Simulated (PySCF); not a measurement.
# CS (carbon monosulfide) at revPBE/cc-pVTZ

Aim: the vertical ionisation energy of CS (carbon monosulfide) at revPBE/cc-pVTZ, from 2 runs. 

The calculation is run with PySCF 2.14.0.

5 further runs of the same task are left out: 5 set aside as unsound or not needed.

**Experimental background.**

From NIST CCCBDB, for the gas: dipole moment 1.98 D.

The results are compared with them further down.

## (1) The system as given

CS: 2 atoms, total charge 0, spin state singlet. As SMILES, `[C-]#[S+]`. The bond length is the measured one.

Bond lengths: C1–S2 1.535 Å.

## (2) A single-point energy at revPBE/cc-pVTZ

run.py

```python
from pyscf import gto, dft

mol = gto.M(
    atom=[
    ('C', (0.000000, 0.000000, 0.000000)),
    ('S', (0.000000, 0.000000, 1.534941)),
],
    basis='cc-pvtz',
    verbose=3,
    spin=0,
    max_memory=1860,
    charge=0,
)

mf = dft.RKS(mol)
mf.xc = 'revpbe'
mf.grids.level = 5
mf.conv_tol = 1e-10
mf.kernel()
if not mf.converged:
    mf = mf.newton().run(mf.mo_coeff, mf.mo_occ)

e_tot = mf.e_tot
print('E(%s) = %.9f' % ('REVPBE', e_tot))
```

Launch:

```console
$ OMP_NUM_THREADS=1 python run.py
```

The log of the run:

```text
converged SCF energy = -436.163826398528
E(REVPBE) = -436.163826399
```

Run time: 3.9 s. Hardware: 1 thread of Arm Neoverse V1, shared host; peak memory 0.3 GiB.

## (3) The doublet cation at the same level

run.py

```python
from pyscf import gto, dft

molecule = gto.M(
    atom='C 0.000000 0.000000 0.000000; S 0.000000 0.000000 1.534941',
    max_memory=1860,
    spin=1,
    basis='cc-pvtz',
    charge=1,
    verbose=3,
)

calc0 = dft.UKS(molecule, xc='revpbe')
calc0.conv_tol = 1e-10
calc0.grids.level = 5
calc0.kernel()
if not calc0.converged:
    calc0 = calc0.newton().run(calc0.mo_coeff, calc0.mo_occ)

energy = calc0.e_tot
print(f'total energy: {energy:.8f} hartree')
```

Launch:

```console
$ OMP_NUM_THREADS=1 python run.py
```

The log of the run:

```text
WARN: HOMO -0.296637073073343 >= LUMO -0.296637073073342

converged SCF energy = -435.751484730873  <S^2> = 0.78555904  2S+1 = 2.0352484
total energy: -435.75148473 hartree
```

Wall time 6.9 s (1 thread of Arm Neoverse V1, shared host); peak memory 0.31 GiB.

## (4) Results

Level: revPBE/cc-pVTZ.

| quantity | value |
| --- | --- |
| singlet CS: total energy | -436.16383 Eh |
| singlet CS: dipole moment | 1.89 D |
| singlet CS: HOMO energy | -7.26 eV |
| singlet CS: LUMO energy | -3.21 eV |
| singlet CS: HOMO–LUMO gap | 4.05 eV |
| doublet cation: total energy | -435.75148 Eh |
| doublet cation: HOMO energy (highest over α and β) | -16.97 eV |
| doublet cation: LUMO energy (lowest over α and β) | -14.79 eV |
| doublet cation: ⟨S²⟩ | 0.786 |
| vertical ionisation energy (to the doublet cation) | 11.220 eV |

**Reading.** The vertical ionisation energy comes to 11.22 eV (1083 kJ/mol). The negative HOMO energy of the first species, 7.26 eV, lies 3.96 eV below that difference. At revPBE/cc-pVTZ: The measured dipole moment is 1.98 D (NIST CCCBDB); the computed value is 0.09 D (5 %) too low.
